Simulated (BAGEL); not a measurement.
**HNO (SMILES N=O): HF/6-31G(d) (density fitting with cc-pvqz-jkfit, spherical functions)**

Aim: the energy change on altering one bond length of HNO at HF/6-31G* (density fitting with cc-pvqz-jkfit, spherical functions), from 2 runs. 

The calculation is run with BAGEL 1.2.2.

**Measured values to compare with.**

NIST CCCBDB quotes, for the gas: dipole moment 1.67 D.

The results are compared with them further down.

## 1. Starting point

The species is HNO (3 atoms), meant as a singlet with charge 0. SMILES: `N=O`. Geometry: relaxed at PBE0-D4/def2-TZVP.

Bond lengths: N1–O2 1.190 Å, N1–H3 1.063 Å. Angles: O2–N1–H3 108.9°.

## 2. A single-point energy at HF/6-31G(d) (density fitting with cc-pvqz-jkfit, spherical functions)

The input, calc.json:

```json
{ "bagel" : [

{
  "title" : "molecule",
  "basis" : "6-31gs.json",
  "df_basis" : "cc-pvqz-jkfit",
  "angstrom" : "true",
  "geometry" : [
    { "atom" : "N", "xyz" : [   -0.283700,    0.312790,   -0.117160 ] },
    { "atom" : "O", "xyz" : [    0.755300,    0.397200,    0.456500 ] },
    { "atom" : "H", "xyz" : [   -0.471600,   -0.709980,   -0.339350 ] }
  ]
},
{
  "title" : "hf"
},
{
  "title" : "print",
  "file" : "orbitals.molden",
  "orbitals" : "true"
}

]}
```

The basis set 6-31G* is read from a file made from the Basis Set Exchange's data (not shown).

Launch:

```console
$ BAGEL_NUM_THREADS=1 BAGEL calc.json > calc.out
```

Standard output:

```text
* using 1 threads per process

  ===============================================================
  ===============================================================

  *** Geometry ***

  { "atom" : "N", "xyz" : [     -0.536115,      0.591087,     -0.221400 ] },
  { "atom" : "O", "xyz" : [      1.427310,      0.750599,      0.862660 ] },
  { "atom" : "H", "xyz" : [     -0.891195,     -1.341668,     -0.641279 ] },

  Number of auxiliary basis functions:      263

  Since a DF basis is specified, we compute 2- and 3-index integrals:
    o Being stored without compression. Storage requirement is 0.002 GB

  Number of basis functions:       30
  Number of electrons      :       16

    * METHOD: MOLECULE                             0.04

  *** RHF ***

  === Nuclear Repulsion ===
    30.6971917102

      * DIIS with orbital gradients will be used.

  === RHF iteration (6-31gs.json) ===
      0       -129.72060431          0.02949169           0.00
      1       -129.75619600          0.02159927           0.00
      2       -129.78255565          0.00329677           0.00
      3       -129.78345766          0.00100008           0.00
      4       -129.78355817          0.00030684           0.00
      5       -129.78357848          0.00013761           0.00
      6       -129.78358287          0.00003115           0.00
      7       -129.78358304          0.00000821           0.00
      8       -129.78358306          0.00000307           0.00
      9       -129.78358306          0.00000105           0.00
     10       -129.78358306          0.00000020           0.00
     11       -129.78358306          0.00000005           0.00
     12       -129.78358306          0.00000001           0.00
     13       -129.78358306          0.00000000           0.00
    * SCF iteration converged.

    * Permanent dipole moment:
           (    0.337982,     0.657122,     0.260634) a.u.

    * METHOD: HF                                   0.08

    * METHOD: PRINT                                0.00

  ===============================================================
```

Run time: 0.24 s. Hardware: 1 thread of Arm Neoverse V1, shared host.

## 3. The distorted shape at the same level

The input, job.json:

```json
{ "bagel": [

{
  "title": "molecule",
  "basis": "6-31gs.json",
  "df_basis": "cc-pvqz-jkfit",
  "angstrom": "true",
  "geometry": [
    { "atom": "N", "xyz": [      -0.227324,       0.619652,      -0.050496 ] },
    { "atom": "O", "xyz": [       0.811676,       0.704062,       0.523164 ] },
    { "atom": "H", "xyz": [      -0.471600,      -0.709980,      -0.339350 ] }
  ]
},

{
  "title": "hf",
  "charge": 0
},

{
  "title": "print",
  "file": "orbitals.molden",
  "orbitals": "true"
}

]}
```

The basis set 6-31G* is read from a file made from the Basis Set Exchange's data (not shown).

Launch:

```console
$ BAGEL_NUM_THREADS=1 BAGEL job.json > job.out
```

Standard output:

```text
* using 1 threads per process

  ===============================================================
  ===============================================================

  *** Geometry ***

  { "atom" : "N", "xyz" : [     -0.429580,      1.170973,     -0.095424 ] },
  { "atom" : "O", "xyz" : [      1.533845,      1.330484,      0.988637 ] },
  { "atom" : "H", "xyz" : [     -0.891195,     -1.341668,     -0.641279 ] },

  Number of auxiliary basis functions:      263

  Since a DF basis is specified, we compute 2- and 3-index integrals:
    o Being stored without compression. Storage requirement is 0.002 GB

  Number of basis functions:       30
  Number of electrons      :       16

    * METHOD: MOLECULE                             0.04

  *** RHF ***

  === Nuclear Repulsion ===
    29.6057117675

      * DIIS with orbital gradients will be used.

  === RHF iteration (6-31gs.json) ===
      0       -129.67006123          0.03118482           0.00
      1       -129.69960991          0.02660165           0.00
      2       -129.73940891          0.00320956           0.00
      3       -129.74041099          0.00133162           0.00
      4       -129.74058377          0.00041883           0.00
      5       -129.74062481          0.00017872           0.00
      6       -129.74063278          0.00004789           0.00
      7       -129.74063323          0.00001388           0.00
      8       -129.74063326          0.00000857           0.00
      9       -129.74063326          0.00000130           0.00
     10       -129.74063326          0.00000037           0.00
     11       -129.74063326          0.00000011           0.00
     12       -129.74063326          0.00000004           0.00
     13       -129.74063326          0.00000002           0.00
     14       -129.74063326          0.00000001           0.00
    * SCF iteration converged.

    * Permanent dipole moment:
           (    0.233667,     0.413334,     0.175375) a.u.

    * METHOD: HF                                   0.08

    * METHOD: PRINT                                0.00

  ===============================================================
```

Wall time 0.24 s (1 thread of Arm Neoverse V1, shared host).

## 4. Summary of results

Level: HF/6-31G* (density fitting with cc-pvqz-jkfit, spherical functions).

| quantity | value |
| --- | --- |
| first shape: total energy | -129.78358 Eh |
| first shape: dipole moment | 1.99 D |
| first shape: HOMO energy | -11.36 eV |
| first shape: LUMO energy | 2.74 eV |
| first shape: HOMO–LUMO gap | 14.11 eV |
| distorted shape: total energy | -129.74063 Eh |
| distorted shape: dipole moment | 1.29 D |
| distorted shape: HOMO energy | -10.83 eV |
| distorted shape: LUMO energy | 2.43 eV |
| distorted shape: HOMO–LUMO gap | 13.26 eV |
| energy change with the N1–H3 bond stretched from 1.063 to 1.382 Å | 1.169 eV |

With the N1–H3 bond stretched from 1.063 to 1.382 Å the energy rises by 1.17 eV (27 kcal/mol). The first shape isn't relaxed at this level, so the change isn't measured from a minimum. Experiment gives 1.67 D for the dipole moment (NIST CCCBDB), so the computed value is 0.32 D (19 %) too high.
